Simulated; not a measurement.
With the unnamed program at the PBE level (PAW), BaTiO3 in the tetragonal phase (P4mm; Ba on 1a, Ti on 1b, O on 1b, O on 2c) relaxes to a = 3.985 Å, c = 4.203 Å. Its formation energy from the elements is -3.08 eV/atom, with no fitted shifts.

The Kohn–Sham gap is 1.84 eV (indirect). The valence maximum lies at A and the conduction minimum at Γ. HSE06 on the same cell gives 3.29 eV. Gap from PBE with spin–orbit coupling: 1.84 eV. Electrons at the band edge weigh 0.45, 0.45, 9.2 mₑ (principal values). The hole mass is 0.87, 0.87, 27 mₑ (principal values).

An equation-of-state fit gives a bulk modulus of 78.6 GPa. Perturbation theory gives ε∞ = 6.14 (xx = yy), 5.15 (zz). Born charges are Ba +2.79, Ti +6.17, O -3.16 to -2.63 e. Without the LO–TO term the highest mode at Γ lies at 570 cm^-1. Bader charges are Ba +1.54, Ti +2.19, O -1.26 to -1.21 e.

Measured, for comparison: gap (eV) 3.26 [optical gap; temperature not stated; as given in Jiangang He, Cesare Franchini, Journal of Physics Condensed Matter (2017), arXiv:1706.08159] against 1.84 (1.84 with spin–orbit coupling); HSE06 3.29. The calculation is for a static lattice.

The cell was relaxed with PBE under the symmetry of its start. At this level the phase is dynamically unstable (imaginary phonons). No spin polarisation was allowed. The references are the lowest solids computed at this level, not always the standard phases (solids in place of the gases). Spin–orbit coupling is left out wherever it is not named.

Potentials: the later of the program's two PAW sets.
